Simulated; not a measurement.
# Lattice thermal conductivity of PbSe (rock salt, Fm-3m)

Method: a three-phonon Boltzmann calculation with natural isotopes; r2SCAN; third-order constants from a 54-atom supercell out to 6.5 Å, harmonic mesh 6×6×6, k mesh 6×6×6, scattering mesh 15×15×15. Spin-orbit coupling is not included. Unless called populations, κ holds the coherence term between modes besides the Boltzmann populations.

```csv
T (K),κ (W/m/K),"κ, relaxation time",coherences (mean)
100,2.9,2.5,0.077
150,2.0,1.7,0.10
200,1.6,1.4,0.12
250,1.3,1.1,0.13
300,1.1,0.97,0.14
400,0.88,0.78,0.15
500,0.74,0.66,0.16
600,0.65,0.58,0.17
800,0.53,0.48,0.17
1000,0.46,0.42,0.17
```

```yaml
highest_phonon_frequency: 4.6 THz
exponent n of κ ∝ T⁻ⁿ above 300 K: 0.73
```

Computed at 300 K against measurement: lattice thermal conductivity 1.11 computed, 2 measured W/(m K) (-44 %; Cormac Toher, Corey Oses, Jose J. Plata et al., Physical Review Materials (2017), arXiv:1611.05714).  

The result is for a perfect infinite crystal and omits four-phonon processes.

The crystal is held in this phase throughout; melting and phase transitions are not modelled.

The PAW data sets were generated under PBE and serve the other functionals too.
